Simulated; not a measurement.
# CHSi (doublet): one geometry, many settings at distance Si1–H3 = 3.285 Å

What do other methods and options give for CHSi (doublet) at this geometry, and how long do they take?

Method: the settings change from run to run; program: unnamed code, Gaussian basis.

24 further runs of the same task are left out: 5 for a known fault of the program, 16 that didn't finish, 3 set aside as unsound or not needed.

### 1 What is computed

The geometry derives from a PBE0/def2-TZVP stationary point (not a proven minimum). One bond is set to the value named and the two fragments are kept rigid.

3 atoms, charge 0, spin multiplicity 2.

Atoms are counted from 1 here; the program's logs count them from 0.

Bond lengths: Si1–C2 1.726 Å.

Coordinates:

```xyz
3

Si    0.0000    0.0000   -0.5196
C     0.0000    0.0000   -2.2458
H     0.0000    0.0000    2.7654
```

### 2 HF/def2-SVP

File in.yaml:

```yaml
crystal:
  periodic: [false, false, false]
  atoms:
    - {symbol: Si, position_ang: [0.000000, 0.000000, -0.519577]}
    - {symbol: C, position_ang: [0.000000, 0.000000, -2.245847]}
    - {symbol: H, position_ang: [0.000000, 0.000000, 2.765423]}
basis:
  gaussian: {orbitals: def2-SVP}
magnetization: {spin_polarized: false, initial_magnetization: 1}
hamiltonian: {xc: hf}
output: {orbitals: {seedname: orbitals}}
```

On the command line:

```
> dft run in.yaml --threads 1 --pin off --events-out ev --progress --plain --max-ram 2393MiB
```

Output:

```text
Functional definition: HF
  name "HF"
  cite "Fock, Z. Phys. 61, 126 (1930) doi:10.1007/BF01340294"
  parent pbe
  exchange = exact_x
  correlation = 0
363 factors; integrals over basis functions are off by at most 9.6e-4 eV
mean field evaluation 1: about -8889.1050 eV, gradient 2.6e1 eV
mean field evaluation 2: about -8889.1101 eV, gradient 2.6e1 eV
mean field evaluation 4: about -8893.8628 eV, gradient 6.6e0 eV
mean field evaluation 8: about -8894.7350 eV, gradient 9.6e-1 eV
mean field evaluation 16: about -8894.8742 eV, gradient 1.3e0 eV
mean field evaluation 32: about -8889.1050 eV, gradient 2.6e1 eV
mean field evaluation 64: about -8894.7600 eV, gradient 5.2e-1 eV
mean field evaluation 96: about -8890.3894 eV, gradient 2.6e0 eV
mean field evaluation 128: about -8892.9813 eV, gradient 1.1e0 eV
mean field evaluation 160: about -8894.7607 eV, gradient 3.5e-1 eV
mean field -8895.78046808 eV, -326.9139024254 hartree, gradient 1.5e-5 eV, S^2 0.750000; 4 other end points of the search recorded, 0 dependent functions left out
reference -8895.78046808 eV, -326.9139024254 hartree; 11, 10 occupied and 26, 27 virtual orbitals, 363 factors
Total energy: -8895.78046808 eV, -326.9139024254 hartree
```

It took 0.54 s on 1 thread of Arm Neoverse V1, shared host.

### 3 BCCD(T) on ROHF/def2-SVP

in.yaml: that of step 2 with these lines changed.

```diff
@@ -9,3 +9,2 @@
 magnetization: {spin_polarized: false, initial_magnetization: 1}
-hamiltonian: {xc: hf}
-output: {orbitals: {seedname: orbitals}}
+correlation: {method: bccd_t, electrons: outside_noble_gas}
```

Same command.

Output:

```text
Functional definition: HF
  name "HF"
  cite "Fock, Z. Phys. 61, 126 (1930) doi:10.1007/BF01340294"
  parent pbe
  exchange = exact_x
  correlation = 0
363 factors; integrals over basis functions are off by at most 9.6e-4 eV
mean field evaluation 1: about -8889.1050 eV, gradient 2.6e1 eV
mean field evaluation 2: about -8889.1101 eV, gradient 2.6e1 eV
mean field evaluation 4: about -8893.8628 eV, gradient 6.6e0 eV
mean field evaluation 8: about -8894.7350 eV, gradient 9.6e-1 eV
mean field evaluation 16: about -8894.8742 eV, gradient 1.3e0 eV
mean field evaluation 32: about -8886.0376 eV, gradient 1.9e1 eV
mean field evaluation 64: about -8894.7614 eV, gradient 8.4e-4 eV
mean field evaluation 96: about -8895.7805 eV, gradient 9.9e-6 eV
mean field evaluation 128: about -8895.7808 eV, gradient 5.4e-2 eV
mean field evaluation 160: about -8890.6550 eV, gradient 1.9e0 eV
mean field evaluation 192: about -8889.4172 eV, gradient 7.8e0 eV
mean field evaluation 224: about -8895.7779 eV, gradient 3.1e-1 eV
mean field evaluation 256: about -8895.5818 eV, gradient 3.8e0 eV
mean field evaluation 288: about -8893.0028 eV, gradient 5.8e-3 eV
mean field evaluation 320: about -8886.1782 eV, gradient 2.9e0 eV
mean field evaluation 352: about -8890.4634 eV, gradient 2.7e-1 eV
mean field evaluation 384: about -8890.6130 eV, gradient 4.4e-1 eV
mean field evaluation 416: about -8892.9814 eV, gradient 1.1e0 eV
mean field evaluation 448: about -8888.1218 eV, gradient 1.8e1 eV
mean field evaluation 480: about -8890.4641 eV, gradient 2.6e-2 eV
mean field evaluation 512: about -8889.1783 eV, gradient 3.3e-2 eV
mean field evaluation 544: about -8890.6145 eV, gradient 6.8e-3 eV
mean field evaluation 576: about -8888.1218 eV, gradient 8.4e-3 eV
mean field evaluation 608: about -8888.2924 eV, gradient 1.3e-3 eV
mean field evaluation 640: about -8886.6486 eV, gradient 1.8e-2 eV
mean field evaluation 672: about -8884.5574 eV, gradient 3.3e1 eV
mean field evaluation 704: about -8890.4161 eV, gradient 6.0e-1 eV
mean field evaluation 736: about -8888.5403 eV, gradient 7.7e0 eV
mean field evaluation 768: about -8894.7365 eV, gradient 8.9e-1 eV
mean field evaluation 800: about -8892.9748 eV, gradient 7.8e-1 eV
mean field evaluation 832: about -8886.9292 eV, gradient 7.0e0 eV
mean field evaluation 864: about -8890.6146 eV, gradient 1.2e-3 eV
mean field evaluation 896: about -8890.4641 eV, gradient 6.4e-4 eV
mean field -8895.78046808 eV, -326.9139024254 hartree, gradient 1.8e-6 eV, S^2 0.750000; 16 other end points of the search recorded, 0 dependent functions left out
mean field evaluation 928: about -8894.7660 eV, gradient 1.2e-1 eV
mean field evaluation 960: about -8895.4707 eV, gradient 8.4e0 eV
mean field evaluation 992: about -8894.7282 eV, gradient 9.5e-1 eV
mean field evaluation 1024: about -8894.8012 eV, gradient 3.9e-6 eV
mean field evaluation 1056: about -8897.2044 eV, gradient 6.2e-2 eV
mean field evaluation 1088: about -8897.0524 eV, gradient 8.4e-1 eV
mean field evaluation 1120: about -8897.9144 eV, gradient 1.8e0 eV
mean field evaluation 1152: about -8892.6641 eV, gradient 1.2e1 eV
mean field evaluation 1184: about -8892.9854 eV, gradient 2.0e0 eV
mean field evaluation 1216: about -8897.2070 eV, gradient 8.2e-4 eV
mean field evaluation 1248: about -8892.3529 eV, gradient 1.9e1 eV
mean field evaluation 1280: about -8897.2286 eV, gradient 2.9e0 eV
mean field evaluation 1312: about -8892.9978 eV, gradient 3.6e-1 eV
determinant -8895.78046808 eV, -326.9139024254 hartree, with singles and doubles -8901.18987441 eV, -327.1126944414 hartree
determinant -8894.76140666 eV, -326.8764526088 hartree, with singles and doubles -8901.59504874 eV, -327.1275843234 hartree
determinant -8893.02051955 eV, -326.8124761876 hartree, with singles and doubles -8901.11385550 eV, -327.1099007979 hartree
determinant -8893.00282190 eV, -326.8118258108 hartree, with singles and doubles -8901.18452248 eV, -327.1124977616 hartree
determinant -8890.61455032 eV, -326.7240584492 hartree, with no singles and doubles
determinant -8890.46412219 eV, -326.7185303175 hartree, with singles and doubles -8900.07619585 eV, -327.0717675091 hartree
determinant -8895.78046808 eV, -326.9139024254 hartree, with singles and doubles -8901.20108158 eV, -327.1131062974 hartree
determinant -8894.76140666 eV, -326.8764526088 hartree, with singles and doubles -8901.59823992 eV, -327.1277015970 hartree
determinant -8893.02051955 eV, -326.8124761876 hartree, with singles and doubles -8901.79615101 eV, -327.1349746954 hartree
determinant -8893.00282190 eV, -326.8118258108 hartree, with singles and doubles -8902.53108217 eV, -327.1619829175 hartree
mean field evaluation 1344: about -8893.0028 eV, gradient 1.0e-6 eV
unrestricted determinant -8897.99044804 eV, -326.9951176909 hartree, S^2 2.2942
6 core orbitals not correlated: weight in the atoms' cores, before any rotation towards them, 1.000 or more for the frozen orbitals, at most 0.000 for the correlated occupied ones
reference -8893.00282203 eV, -326.8118258159 hartree; 5, 4 occupied and 26, 27 virtual orbitals, 363 factors
second order -7.62658666 eV of doubles, -0.04233669 eV of singles
cycle   1  -9.85327275 eV  change   -3.3e-1 eV  update   1.6e-1
cycle   2  -9.73157291 eV  change    1.2e-1 eV  update   4.3e-2
cycle   3  -9.62121422 eV  change    1.1e-1 eV  update   2.3e-2
cycle   4  -9.60959722 eV  change    1.2e-2 eV  update   1.6e-2
cycle   5  -9.61164481 eV  change   -2.0e-3 eV  update   1.2e-2
cycle   6  -9.61664059 eV  change   -5.0e-3 eV  update   8.9e-3
cycle   7  -9.61683106 eV  change   -1.9e-4 eV  update   5.8e-3
cycle   8  -9.61656001 eV  change    2.7e-4 eV  update   3.3e-3
cycle   9  -9.61630269 eV  change    2.6e-4 eV  update   2.0e-3
cycle  10  -9.61603143 eV  change    2.7e-4 eV  update   1.2e-3
cycle  11  -9.61651337 eV  change   -4.8e-4 eV  update   8.0e-4
cycle  12  -9.61676997 eV  change   -2.6e-4 eV  update   5.4e-4
cycle  13  -9.61694420 eV  change   -1.7e-4 eV  update   3.9e-4
cycle  14  -9.61680487 eV  change    1.4e-4 eV  update   2.7e-4
cycle  15  -9.61680312 eV  change    1.7e-6 eV  update   1.6e-4
cycle  16  -9.61684377 eV  change   -4.1e-5 eV  update   1.0e-4
cycle  17  -9.61681817 eV  change    2.6e-5 eV  update   6.6e-5
cycle  18  -9.61677151 eV  change    4.7e-5 eV  update   5.2e-5
cycle  19  -9.61677243 eV  change   -9.2e-7 eV  update   3.7e-5
cycle  20  -9.61678402 eV  change   -1.2e-5 eV  update   2.3e-5
cycle  21  -9.61677732 eV  change    6.7e-6 eV  update   1.2e-5
cycle  22  -9.61676825 eV  change    9.1e-6 eV  update   6.5e-6
cycle  23  -9.61676894 eV  change   -6.8e-7 eV  update   3.8e-6
cycle  24  -9.61676809 eV  change    8.5e-7 eV  update   2.6e-6
perturbative correction -0.31117671 eV, -0.0114355332 hartree
WARN: these amplitudes may be one of several solutions (largest doubles amplitude 0.14, level shift 6.61 eV)
Total energy: -8902.93076684 eV, -327.1766710580 hartree
```

Run time: 9 s. Hardware: 1 thread of Arm Neoverse V1, shared host.

From the report: correlation -9.9279 eV; largest double amplitude 0.14. The report flags that the cluster equations may have other roots.

### 4 HF/6-31G

in.yaml: that of step 3 with these lines changed.

```diff
@@ -7,4 +7,5 @@
 basis:
-  gaussian: {orbitals: def2-SVP}
+  gaussian: {orbitals: 6-31G}
 magnetization: {spin_polarized: false, initial_magnetization: 1}
-correlation: {method: bccd_t, electrons: outside_noble_gas}
+hamiltonian: {xc: hf}
+output: {orbitals: {seedname: orbitals}}
```

The command is unchanged.

Output:

```text
Functional definition: HF
  name "HF"
  cite "Fock, Z. Phys. 61, 126 (1930) doi:10.1007/BF01340294"
  parent pbe
  exchange = exact_x
  correlation = 0
299 factors; integrals over basis functions are off by at most 1.6e-4 eV
mean field evaluation 1: about -8892.1449 eV, gradient 2.2e1 eV
mean field evaluation 2: about -8892.1472 eV, gradient 2.2e1 eV
mean field evaluation 4: about -8896.1297 eV, gradient 5.7e0 eV
mean field evaluation 8: about -8896.8694 eV, gradient 9.5e-1 eV
mean field evaluation 16: about -8896.9696 eV, gradient 9.2e-1 eV
mean field evaluation 32: about -8896.8900 eV, gradient 1.1e-2 eV
mean field evaluation 64: about -8892.6540 eV, gradient 3.0e1 eV
mean field evaluation 96: about -8886.6377 eV, gradient 3.4e1 eV
mean field -8897.57642829 eV, -326.9799027457 hartree, gradient 2.3e-5 eV, S^2 0.750000; 3 other end points of the search recorded, 0 dependent functions left out
reference -8897.57642829 eV, -326.9799027457 hartree; 11, 10 occupied and 13, 14 virtual orbitals, 299 factors
Total energy: -8897.57642829 eV, -326.9799027457 hartree
```

Wall time 0.24 s (1 thread of Arm Neoverse V1, shared host).

(Continued in part 2 of 2.)
